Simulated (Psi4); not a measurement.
# NH3 (ammonia) at r2SCAN/def2-TZVPPD

What is the vertical singlet–triplet gap of NH3 (ammonia) at r2SCAN/def2-TZVPPD? Input form: a Python script.

The results are computed with Psi4 1.11.

**Experimental background.**

From NIST CCCBDB, for the gas: dipole moment 1.47 D.

The results are compared with them further down.

### 1 The system as given

NH3: 4 atoms, total charge 0, spin state singlet. SMILES: `N`. The coordinates come from a PBE0-D4/def2-TZVP relaxation.

Bond lengths: N1–H2 1.013 Å, N1–H3 1.013 Å, N1–H4 1.013 Å. Angles: H2–N1–H3 107.1°, H2–N1–H4 107.1°, H3–N1–H4 107.1°.

### 2 Energy and gradient at r2SCAN/def2-TZVPPD

The input, calc.py:

```python
import psi4

psi4.set_memory(2200000000)
psi4.set_num_threads(1)
psi4.core.set_output_file('h3n.out', False)

geom = psi4.geometry("""
0 1
N     -0.069910     0.249470     0.110930
H      0.490470    -0.301820     0.749180
H     -0.887480    -0.301940    -0.118910
H      0.466920     0.354280    -0.741200
symmetry c1
""")

psi4.set_options({
    'basis': 'def2-TZVPPD',
    'puream': True,
    'e_convergence': 1e-09,
    'd_convergence': 1e-08,
    'scf_type': 'pk',
    'dft_radial_points': 99,
    'dft_spherical_points': 590,
})

E = psi4.gradient("r2scan")
print('gradient / Eh bohr^-1')
print(E.np.round(6))
```

Launch:

```bash
$ python calc.py
```

h3n.out:

```text
[...]
  Running in c1 symmetry.
[...]
  Nuclear repulsion =   11.949539011427511
[...]
  Multiplicity = 1
[...]
  Nalpha       = 5
  Nbeta        = 5
[...]
    Number of basis functions: 88
[...]
   @RKS iter   1:   -56.27028336695065   -1.22843e-01   9.51876e-03 ADIIS/DIIS
[...]
   @RKS iter   8:   -56.54984111768380   -4.20030e-10   8.46461e-09 DIIS
[...]
    Orbital Energies [Eh]
    ---------------------
    Doubly Occupied:
       1A    -14.138650     2A     -0.818261     3A     -0.429469
       4A     -0.429465     5A     -0.236497
[...]
  @RKS Final Energy:   -56.54984111768380
   => Energetics <=
    Nuclear Repulsion Energy =             11.9495390114275111
    One-Electron Energy =                 -99.6850350524883595
    Two-Electron Energy =                  39.1792517248927936
    DFT Exchange-Correlation Energy =      -7.9935968015157339
    Empirical Dispersion Energy =           0.0000000000000000
    VV10 Nonlocal Energy =                  0.0000000000000000
    Total Energy =                        -56.5498411176837976
[...]
 Multipole Moments:
 ------------------------------------------------------------------------------------
     Multipole            Electronic (a.u.)      Nuclear  (a.u.)        Total (a.u.)
 ------------------------------------------------------------------------------------
 L = 1.  Multiply by 2.5417464519 to convert [e a0] to [Debye]
 Dipole X            :         -0.0696178            0.2156503            0.1460325
 Dipole Y            :          0.2484110           -0.7695439           -0.5211328
 Dipole Z            :          0.1104587           -0.3421840           -0.2317253
 Magnitude           :                                                    0.5887288
[...]
  -Total Gradient:
     Atom            X                  Y                   Z
    ------   -----------------  -----------------  -----------------
       1        0.000525818146    -0.001888954779    -0.000843017807
       2       -0.000080559338     0.000607905626     0.000459544911
       3       -0.000377146324     0.000609780615     0.000272799889
       4       -0.000089832024     0.000746869251     0.000144012817
[...]
```

Standard output:

```text
gradient / Eh bohr^-1
[[ 5.260e-04 -1.889e-03 -8.430e-04]
 [-8.100e-05  6.080e-04  4.600e-04]
 [-3.770e-04  6.100e-04  2.730e-04]
 [-9.000e-05  7.470e-04  1.440e-04]]
```

Wall time 47 s (1 thread of Intel Xeon at 2.50GHz (Skylake/Cascade Lake), shared host); peak memory 1 GiB.

### 3 The triplet, same level

The input, run.py:

```python
import psi4

psi4.set_memory('2200 MB')
psi4.set_num_threads(1)
psi4.set_output_file('run.log', False)

molecule = psi4.geometry("""
0 3
N     -0.069910     0.249470     0.110930
H      0.490470    -0.301820     0.749180
H     -0.887480    -0.301940    -0.118910
H      0.466920     0.354280    -0.741200
symmetry c1
""")

options = {'reference': 'uks', 'puream': True, 'e_convergence': 1e-09, 'd_convergence': 1e-08, 'scf_type': 'pk', 'dft_radial_points': 99, 'dft_spherical_points': 590, 'maxiter': 100}
psi4.set_options(options)

e_tot, wfn = psi4.gradient("r2scan/def2-TZVPPD", return_wfn=True)
print('gradient / Eh bohr^-1')
print(e_tot.np.round(6))
print(f'energy = {wfn.energy():.10f} Eh')
```

Launch:

```bash
$ python run.py
```

run.log:

```text
[...]
  Running in c1 symmetry.
[...]
  Nuclear repulsion =   11.949539011427511
[...]
  Multiplicity = 3
[...]
  Nalpha       = 6
  Nbeta        = 4
[...]
    Number of basis functions: 88
[...]
   @UKS iter   1:   -56.22635213826750   -7.89121e-02   5.36139e-03 ADIIS/DIIS
[...]
   @UKS iter  10:   -56.32210184223471   -7.38964e-13   3.96795e-09 DIIS
[...]
   @S^2 Observed:                2.003732948E+00
[...]
    Orbital Energies [Eh]
    ---------------------
    Alpha Occupied:
       1A    -14.340157     2A     -0.992618     3A     -0.575965
       4A     -0.575960     5A     -0.481193     6A     -0.088227
    Alpha Virtual:
       7A     -0.004726     8A     -0.004725     9A      0.046881
      10A      0.071704    11A      0.071705    12A      0.107886
      13A      0.123399    14A      0.123400    15A      0.198103
      16A      0.228758    17A      0.228760    18A      0.266254
      19A      0.325073    20A      0.325074    21A      0.355335
      22A      0.399236    23A      0.399237    24A      0.494776
      25A      0.506217    26A      0.565141    27A      0.565144
[...]
  @UKS Final Energy:   -56.32210184223471
   => Energetics <=
    Nuclear Repulsion Energy =             11.9495390114275111
    One-Electron Energy =                 -98.0267425032269131
    Two-Electron Energy =                  37.6164016390478793
    DFT Exchange-Correlation Energy =      -7.8612999894831956
    Empirical Dispersion Energy =           0.0000000000000000
    VV10 Nonlocal Energy =                  0.0000000000000000
    Total Energy =                        -56.3221018422347086
[...]
 Multipole Moments:
 ------------------------------------------------------------------------------------
     Multipole            Electronic (a.u.)      Nuclear  (a.u.)        Total (a.u.)
 ------------------------------------------------------------------------------------
 L = 1.  Multiply by 2.5417464519 to convert [e a0] to [Debye]
 Dipole X            :         -0.2845454            0.2156503           -0.0688951
 Dipole Y            :          1.0153874           -0.7695439            0.2458435
 Dipole Z            :          0.4514859           -0.3421840            0.1093018
 Magnitude           :                                                    0.2777273
[...]
  -Total Gradient:
     Atom            X                  Y                   Z
    ------   -----------------  -----------------  -----------------
       1       -0.009838995455     0.035097408831     0.015608314300
       2       -0.019871050084    -0.000835122684    -0.044130667595
       3        0.048386688587    -0.000827870522    -0.001128844161
       4       -0.018706315733    -0.033334063276     0.029699079068
[...]
```

The script printed:

```text
gradient / Eh bohr^-1
[[-0.009839  0.035097  0.015608]
 [-0.019871 -0.000835 -0.044131]
 [ 0.048387 -0.000828 -0.001129]
 [-0.018706 -0.033334  0.029699]]
energy = -56.3221018422 Eh
```

Wall time 67 s (1 thread of Intel Xeon at 2.50GHz (Skylake/Cascade Lake), shared host); peak memory 1 GiB.

### 4 What came out

At r2SCAN/def2-TZVPPD:

| quantity | value |
| --- | --- |
| singlet: total energy | -56.54984 Eh |
| singlet: dipole moment | 1.50 D |
| singlet: HOMO energy | -6.44 eV |
| singlet: LUMO energy | 0.56 eV |
| singlet: HOMO–LUMO gap | 7.00 eV |
| singlet: largest force on an atom | 0.110 eV/Å |
| triplet: total energy | -56.32210 Eh |
| triplet: dipole moment | 0.71 D |
| triplet: HOMO energy (highest over α and β) | -2.40 eV |
| triplet: ⟨S²⟩ | 2.004 |
| triplet: largest force on an atom | 2.489 eV/Å |
| vertical energy of the triplet above the singlet | 6.197 eV |

In words: At this shape the triplet lies 6.20 eV (143 kcal/mol) above the singlet. At r2SCAN/def2-TZVPPD: Experiment gives 1.47 D for the dipole moment (NIST CCCBDB), so the computed value is 0.03 D (1.8 %) too high.
